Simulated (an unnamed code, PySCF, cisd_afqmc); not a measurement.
Reaction: CH2O2 (SMILES O=CO) → HO (SMILES [OH], doublet) + CHO (SMILES [CH]=O, doublet) (the C-O bond breaks)
Each species at its own B3LYP-D3(BJ)/def2-TZVP minimum (unnamed code), one conformer.

Property: bond dissociation energy (enthalpy at 298 K, ideal-gas terms from PySCF's Hessians at B3LYP-D3(BJ)/def2-TZVP), in kcal/mol. Open shells are spin-unrestricted; no spin-orbit coupling. Cores are frozen in correlated methods. Rows without X2C or -DK are non-relativistic. AFQMC/CISD: phaseless, guided by CISD from CCSD amplitudes; bars are statistical, one sigma. Outlying blocks are dropped, and bars are widened where a walk drifts. Over all cases where full CI ran beside it in this data, AFQMC minus full CI had a median of +0.1 mEh and passed +0.4 mEh in a tenth of the cases. CBS(X,Y): correlation extrapolated as X^-3, Hartree-Fock from the larger set (Q,5: extrapolated as (X+1)exp(-9√X)). A bracket is a step between two methods taken in the basis named. The functionals are non-relativistic, so their misses hold any scalar relativity. Double hybrids freeze cores in their MP2 part. 'core' is core correlation in cc-pwCVTZ, 'X2C' scalar relativity in cc-pVTZ-DK, both at CCSD(T).

From measured enthalpies of formation at 298 K: 109.9 kcal/mol (G2/97 table in ASE (Curtiss et al.)). The calculations leave out spin-orbit terms.

```tsv
level	program	bond dissociation energy (kcal/mol)	error against that value
r2SCAN/def2-TZVPD	unnamed code	106.8	-3.1
B2GP-PLYP/def2-TZVPD	unnamed code	106.9	-3.0
MP2/CBS(cc-pVTZ,cc-pVQZ)	unnamed code	117.5	7.6
CCSD/cc-pVDZ	unnamed code	101.1	-8.8
CCSD/cc-pV5Z	unnamed code	106.1	-3.8
CCSD(T)/cc-pVDZ	unnamed code	102.9	-7.0
CCSD(T)/CBS(cc-pVQZ,cc-pV5Z)	unnamed code	109.5	-0.4
CCSDT(Q)/cc-pVDZ	unnamed code	102.9	-7.0
AFQMC/CISD/cc-pVDZ	cisd_afqmc	103.5 ± 0.3	-6.4
CCSD(T)/CBS(cc-pVQZ,cc-pV5Z) + [AFQMC/CISD - CCSD(T)]/cc-pVDZ + core + X2C	unnamed code + cisd_afqmc	110.2 ± 0.3	0.3
CCSD(T)/CBS(cc-pVQZ,cc-pV5Z) + [CCSDT(Q) - CCSD(T)]/cc-pVDZ + core + X2C	unnamed code	109.6	-0.3
```
